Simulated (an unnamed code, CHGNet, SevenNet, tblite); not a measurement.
Spinel ZnGa₂O₄, equilibrium lattice constant a

Reference value: 8.336 Å (measured, temperature not stated, not corrected to a static lattice; as tabulated in Errandonea et al. (2009), arXiv:1005.0264).

| level (code) | value (Å) | difference (%) |
|---|---|---|
| GFN2-xTB (tblite) | 8.192 | -1.73 |
| CHGNet 0.3.0 | 8.454 | +1.42 |
| SevenNet-0 | 8.459 | +1.48 |
| LDA (unnamed code) | 8.247 | -1.07 |
| PBE (unnamed code) | 8.448 | +1.34 |
| PBEsol (unnamed code) | 8.339 | +0.04 |
| PBE-D3(BJ) (unnamed code) | 8.396 | +0.72 |
| PBE-D4 (unnamed code) | 8.378 | +0.50 |
| rVV10 (unnamed code) | 8.477 | +1.69 |
| r²SCAN (unnamed code) | 8.328 | -0.10 |
| HSE06 (unnamed code) | 8.336 | 0.00 |
| PBE0 (unnamed code) | 8.334 | -0.02 |

The reference's temperature isn't stated, so close values are not ranked against it. Off by more than 1.25 %, or 1.75 % on the side where a correction would as a rule narrow the miss (bounds picked here): rVV10 (+1.69 %), SevenNet-0 (+1.48 %), CHGNet 0.3.0 (+1.42 %), PBE (+1.34 %).

The reference isn't brought to a static lattice, while the calculations are for one, so the differences are not the levels' errors alone. A static lattice is as a rule a little smaller than the measured one.  GFN2-xTB: the method was fitted mainly to molecules. GFN2-xTB: the run uses a supercell at the zone centre in place of a k mesh. Cutoffs and k meshes differ between the levels. The unnamed code's density-functional and Hartree–Fock values are scalar-relativistic unless marked +SOC, with PAW data made under PBE.

Machine-learned potentials (CHGNet 0.3.0, SevenNet-0) are trained on DFT data: a solid inside that data is no test of them.

Differences are worked out from the printed values.

The unnamed code is a quantum-chemistry and plane-wave program.
